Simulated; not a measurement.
# CH₂Li (doublet): from Hartree-Fock to the top rungs at distance C1–Li2 = 2.340 Å, 6-31G

How much of the correlation energy of CH₂Li (doublet) does each wave-function method recover here?

Program: an electronic-structure code, Gaussian basis. Level of theory: 6-31G, core rule «outside noble gas», up to 2 orbitals frozen. These are calculated values, not measurements.

To be run: UHF; CCSD(T) on ROHF; CCSD(T) on UHF; BCCD(T) on ROHF; CISD as a restricted active space (open shells left free, so some higher excitations enter); CCSDT(Q) on ROHF; CCSDT(Q) on UHF; CCSDTQ on ROHF; CASSCF and MRCISD+Q, 3 electrons in 3 orbitals; CASSCF and NEVPT2, 3 electrons in 3 orbitals; Full CI.

51 further runs of the same task are left out: 33 for a known fault of the program, 12 that didn't finish, 6 set aside as unsound or not needed. Runs told in other sessions of the task aren't counted.

## (1) The system

The geometry derives from a PBE0/def2-TZVP stationary point (not a proven minimum). One bond is set to the value named and the two fragments are kept rigid.

4 atoms, charge 0, spin multiplicity 2.

Atoms are counted from 1 here; the program's logs count them from 0.

Bond lengths: C1–Li2 2.340 Å, C1–H3 1.100 Å, C1–H4 1.100 Å. Angles: Li2–C1–H3 127.2°, Li2–C1–H4 127.2°, H3–C1–H4 105.6°.

Geometry (Å):

```
C     0.0000    0.0000    0.7107
Li    0.0000    0.0000   -1.6293
H     0.0000    0.8762    1.3757
H     0.0000   -0.8762    1.3757
```

In the tables R marks a restricted open-shell determinant and U an unrestricted one; 'pair' is the active space of 3 electrons in 3 orbitals; energies count from the table's Hartree-Fock row.

## (2) UHF

in.yaml reads:

```yaml
crystal:
  periodic: [false, false, false]
  atoms:
    - {symbol: C, position_ang: [0.000000, 0.000000, 0.710681]}
    - {symbol: Li, position_ang: [0.000000, 0.000000, -1.629319]}
    - {symbol: H, position_ang: [0.000000, 0.876160, 1.375736]}
    - {symbol: H, position_ang: [0.000000, -0.876160, 1.375736]}
basis:
  gaussian: {orbitals: 6-31G}
magnetization: {spin_polarized: true, initial_magnetization: 1}
hamiltonian: {xc: hf}
output: {orbitals: {seedname: orbitals}}
```

The run is started by

```console
dft run in.yaml --threads 1 --pin off --events-out ev --progress --plain --max-ram 2393MiB
```

The program printed:

```text
Functional definition: HF
  name "HF"
  cite "Fock, Z. Phys. 61, 126 (1930) doi:10.1007/BF01340294"
  parent pbe
  exchange = exact_x
  correlation = 0
317 factors; integrals over basis functions are off by at most 2.8e-4 eV
mean field evaluation 1: about -1260.4400 eV, gradient 1.3e1 eV
mean field evaluation 2: about -1260.4456 eV, gradient 1.3e1 eV
mean field evaluation 4: about -1261.6540 eV, gradient 1.1e0 eV
mean field evaluation 8: about -1261.6861 eV, gradient 3.3e-2 eV
mean field evaluation 16: about -1261.1306 eV, gradient 3.0e0 eV
mean field evaluation 32: about -1260.9941 eV, gradient 5.0e0 eV
mean field -1261.68620052 eV, -46.3661126675 hartree, gradient 1.2e-5 eV, S^2 0.803714; 0 other end points of the search recorded, 0 dependent functions left out
reference -1261.68620052 eV, -46.3661126675 hartree; 6, 5 occupied and 16, 17 virtual orbitals, 317 factors
Total energy: -1261.68620052 eV, -46.3661126675 hartree
```

Run time: 0.15 s. Hardware: 1 thread of AMD EPYC 7B13, shared host.

From the report: ⟨S²⟩ of the determinant 0.804 (pure doublet: 0.75).

## (3) CCSD(T) on ROHF

Edit in.yaml of step 2 so:

```diff
@@ -9,4 +9,4 @@
   gaussian: {orbitals: 6-31G}
-magnetization: {spin_polarized: true, initial_magnetization: 1}
-hamiltonian: {xc: hf}
-output: {orbitals: {seedname: orbitals}}
+magnetization: {spin_polarized: false, initial_magnetization: 1}
+correlation: {method: ccsd_t, electrons: outside_noble_gas}
+output: {forces: true}
```

The command is unchanged.

The program printed (excerpt; [...] marks lines left out):

```text
Functional definition: HF
  name "HF"
  cite "Fock, Z. Phys. 61, 126 (1930) doi:10.1007/BF01340294"
  parent pbe
[...]
317 factors; integrals over basis functions are off by at most 2.8e-4 eV
[...]
mean field -1261.59213337 eV, -46.3626557635 hartree, gradient 9.7e-7 eV, S^2 0.750000; 6 other end points of the search recorded, 0 dependent functions left out
[...]
determinant -1261.59213337 eV, -46.3626557635 hartree, with singles and doubles -1264.39027173 eV, -46.4654854517 hartree
determinant -1260.04719221 eV, -46.3058802230 hartree, with singles and doubles -1262.42725356 eV, -46.3933458646 hartree
determinant -1258.69293006 eV, -46.2561120071 hartree, with singles and doubles -1261.66536625 eV, -46.3653470222 hartree
determinant -1258.61484987 eV, -46.2532426129 hartree, with singles and doubles -1261.01536297 eV, -46.3414598422 hartree
2 core orbitals not correlated: weight in the atoms' cores, before any rotation towards them, 1.000 or more for the frozen orbitals, at most 0.000 for the correlated occupied ones
reference -1261.59213337 eV, -46.3626557635 hartree; 4, 3 occupied and 16, 17 virtual orbitals, 317 factors
second order -2.25190898 eV of doubles, -0.03370509 eV of singles
cycle   1  -2.79941539 eV  change   -1.3e-3 eV  update   2.4e-3
[...]
cycle  11  -2.80170438 eV  change   -3.0e-7 eV  update   1.2e-6
perturbative correction -0.05989921 eV, -0.0022012553 hartree
[...]
Total energy: -1264.45373696 eV, -46.4678177557 hartree
Atom 0 at     0.000000     0.000000     0.710681 Å, force    -0.000000     0.000000    -1.200102 eV/Å
Atom 1 at     0.000000     0.000000    -1.629319 Å, force    -0.000000    -0.000000     1.487726 eV/Å
Atom 2 at     0.000000     0.876160     1.375736 Å, force     0.000000     0.584402    -0.143812 eV/Å
Atom 3 at     0.000000    -0.876160     1.375736 Å, force    -0.000000    -0.584402    -0.143812 eV/Å
Dipole moment:     0.000000     0.000000    -1.142105 e Å
```

Run time: 0.88 s. Hardware: 1 thread of AMD EPYC 7B13, shared host.

From the report: correlation -2.8616 eV; T1 0.036; largest double amplitude 0.05.

## (4) CCSD(T) on UHF

Edit in.yaml of step 3 so:

```diff
@@ -9,3 +9,3 @@
   gaussian: {orbitals: 6-31G}
-magnetization: {spin_polarized: false, initial_magnetization: 1}
+magnetization: {spin_polarized: true, initial_magnetization: 1}
 correlation: {method: ccsd_t, electrons: outside_noble_gas}
```

Same command.

The program printed (excerpt; [...] marks lines left out):

```text
Functional definition: HF
  name "HF"
  cite "Fock, Z. Phys. 61, 126 (1930) doi:10.1007/BF01340294"
  parent pbe
[...]
317 factors; integrals over basis functions are off by at most 2.8e-4 eV
[...]
mean field -1261.68620052 eV, -46.3661126675 hartree, gradient 3.1e-6 eV, S^2 0.803714; 11 other end points of the search recorded, 0 dependent functions left out
determinant -1261.68620052 eV, -46.3661126675 hartree, with singles and doubles -1264.39005716 eV, -46.4654775661 hartree
determinant -1260.04771635 eV, -46.3058994848 hartree, with singles and doubles -1262.42731984 eV, -46.3933483002 hartree
determinant -1259.70035297 eV, -46.2931341160 hartree, with singles and doubles -1262.28391939 eV, -46.3880784308 hartree
determinant -1259.15204667 eV, -46.2729842314 hartree, with singles and doubles -1261.65186615 eV, -46.3648509026 hartree
[...]
2 core orbitals not correlated: weight in the atoms' cores, before any rotation towards them, 1.000 or more for the frozen orbitals, at most 0.000 for the correlated occupied ones
reference -1261.68620052 eV, -46.3661126675 hartree; 4, 3 occupied and 16, 17 virtual orbitals, 317 factors
second order -2.20622993 eV of doubles, -0.00000000 eV of singles
cycle   1  -2.70547205 eV  change   -1.6e-3 eV  update   3.2e-3
[...]
cycle  12  -2.70969455 eV  change   -6.4e-8 eV  update   4.7e-7
perturbative correction -0.05674599 eV, -0.0020853766 hartree
[...]
Total energy: -1264.45264106 eV, -46.4677774823 hartree
Atom 0 at     0.000000     0.000000     0.710681 Å, force    -0.000000     0.000000    -1.211834 eV/Å
Atom 1 at     0.000000     0.000000    -1.629319 Å, force    -0.000000     0.000000     1.496101 eV/Å
Atom 2 at     0.000000     0.876160     1.375736 Å, force     0.000000     0.582108    -0.142133 eV/Å
Atom 3 at     0.000000    -0.876160     1.375736 Å, force    -0.000000    -0.582108    -0.142133 eV/Å
Dipole moment:     0.000000    -0.000000    -1.145430 e Å
```

Wall time 1.1 s (1 thread of AMD EPYC 7B13, shared host).

From the report: ⟨S²⟩ of the determinant 0.804 (pure doublet: 0.75); correlation -2.7664 eV; T1 0.031; largest double amplitude 0.05.

## (5) BCCD(T) on ROHF

Edit in.yaml of step 4 so:

```diff
@@ -9,4 +9,3 @@
   gaussian: {orbitals: 6-31G}
-magnetization: {spin_polarized: true, initial_magnetization: 1}
-correlation: {method: ccsd_t, electrons: outside_noble_gas}
-output: {forces: true}
+magnetization: {spin_polarized: false, initial_magnetization: 1}
+correlation: {method: bccd_t, electrons: outside_noble_gas}
```

Same command.

The program printed (excerpt; [...] marks lines left out):

```text
Functional definition: HF
  name "HF"
  cite "Fock, Z. Phys. 61, 126 (1930) doi:10.1007/BF01340294"
  parent pbe
[...]
317 factors; integrals over basis functions are off by at most 2.8e-4 eV
[...]
mean field -1261.59213337 eV, -46.3626557635 hartree, gradient 9.7e-7 eV, S^2 0.750000; 6 other end points of the search recorded, 0 dependent functions left out
[...]
determinant -1261.59213337 eV, -46.3626557635 hartree, with singles and doubles -1264.39027173 eV, -46.4654854517 hartree
determinant -1260.04719221 eV, -46.3058802230 hartree, with singles and doubles -1262.42725356 eV, -46.3933458646 hartree
determinant -1258.69293006 eV, -46.2561120071 hartree, with singles and doubles -1261.66536625 eV, -46.3653470222 hartree
determinant -1258.61484987 eV, -46.2532426129 hartree, with singles and doubles -1261.01536297 eV, -46.3414598422 hartree
2 core orbitals not correlated: weight in the atoms' cores, before any rotation towards them, 1.000 or more for the frozen orbitals, at most 0.000 for the correlated occupied ones
reference -1261.59213337 eV, -46.3626557635 hartree; 4, 3 occupied and 16, 17 virtual orbitals, 317 factors
second order -2.25190898 eV of doubles, -0.03370509 eV of singles
cycle   1  -2.79056722 eV  change    7.6e-3 eV  update   1.1e-2
[...]
cycle  12  -2.79183318 eV  change   -8.7e-6 eV  update   8.1e-6
perturbative correction -0.06693137 eV, -0.0024596825 hartree
Total energy: -1264.45089792 eV, -46.4677134229 hartree
```

Wall time 0.94 s (1 thread of AMD EPYC 7B13, shared host).

From the report: correlation -2.8588 eV; largest double amplitude 0.05.

## (6) CISD as a restricted active space (open shells left free, so some higher excitations enter)

Edit in.yaml of step 5 so:

```diff
@@ -10,2 +10,2 @@
 magnetization: {spin_polarized: false, initial_magnetization: 1}
-correlation: {method: bccd_t, electrons: outside_noble_gas}
+correlation: {active_space: {ras: {orbitals: [3, 1, 16], electrons: 7, max_holes: 2, max_particles: 2}, fixed_orbitals: true}}
```

Same command.

The program printed:

```text
Functional definition: HF
  name "HF"
  cite "Fock, Z. Phys. 61, 126 (1930) doi:10.1007/BF01340294"
  parent pbe
  exchange = exact_x
  correlation = 0
317 factors; integrals over basis functions are off by at most 2.8e-4 eV
mean field evaluation 1: about -1260.4666 eV, gradient 1.8e1 eV
mean field evaluation 2: about -1260.4722 eV, gradient 1.8e1 eV
mean field evaluation 4: about -1261.3324 eV, gradient 6.9e0 eV
mean field evaluation 8: about -1261.5926 eV, gradient 1.8e-1 eV
mean field evaluation 16: about -1258.0759 eV, gradient 2.0e1 eV
mean field evaluation 32: about -1261.5859 eV, gradient 6.1e-1 eV
mean field -1261.59213337 eV, -46.3626557635 hartree, gradient 9.7e-7 eV, S^2 0.750000; 4 other end points of the search recorded, 0 dependent functions left out
reference -1261.59213337 eV, -46.3626557635 hartree; 6, 5 occupied and 16, 17 virtual orbitals, 317 factors
state -1264.27172146 eV, -46.4611288095 hartree
Total energy: -1264.27172146 eV, -46.4611288095 hartree
```

Run time: 0.54 s. Hardware: 1 thread of AMD EPYC 7B13, shared host.

From the report: 1,949 determinants.

## (7) CCSDT(Q) on ROHF

Edit in.yaml of step 6 so:

```diff
@@ -10,2 +10,2 @@
 magnetization: {spin_polarized: false, initial_magnetization: 1}
-correlation: {active_space: {ras: {orbitals: [3, 1, 16], electrons: 7, max_holes: 2, max_particles: 2}, fixed_orbitals: true}}
+correlation: {method: ccsdt_q, electrons: outside_noble_gas}
```

Launched as before.

The program printed (excerpt; [...] marks lines left out):

```text
Functional definition: HF
  name "HF"
  cite "Fock, Z. Phys. 61, 126 (1930) doi:10.1007/BF01340294"
  parent pbe
[...]
498 factors; integrals over basis functions are off by at most 1.7e-7 eV
[...]
mean field -1261.59212357 eV, -46.3626554034 hartree, gradient 9.7e-7 eV, S^2 0.750000; 6 other end points of the search recorded, 0 dependent functions left out
[...]
determinant -1261.59212357 eV, -46.3626554034 hartree, with singles and doubles -1264.39026424 eV, -46.4654851762 hartree
determinant -1260.04716807 eV, -46.3058793361 hartree, with singles and doubles -1262.42723811 eV, -46.3933452967 hartree
determinant -1258.69291549 eV, -46.2561114717 hartree, with singles and doubles -1261.66535701 eV, -46.3653466826 hartree
determinant -1258.61483234 eV, -46.2532419686 hartree, with singles and doubles -1261.01535296 eV, -46.3414594744 hartree
2 core orbitals not correlated: weight in the atoms' cores, before any rotation towards them, 1.000 or more for the frozen orbitals, at most 0.000 for the correlated occupied ones
reference -1261.59212357 eV, -46.3626554034 hartree; 4, 3 occupied and 16, 17 virtual orbitals, 498 factors
second order -2.25193805 eV of doubles, -0.03370480 eV of singles
cycle   1  -2.58934252 eV  change   -3.0e-1 eV  update   6.6e-2
[...]
cycle  23  -2.87415070 eV  change   -1.6e-7 eV  update   3.6e-7
perturbative correction -0.00474178 eV, -0.0001742573 hartree
Total energy: -1264.47101605 eV, -46.4684527506 hartree
```

It took 3.6 s on 1 thread of AMD EPYC 7B13, shared host.

From the report: correlation -2.8789 eV; T1 0.036; largest double amplitude 0.06.

[end of part 1 of 2]
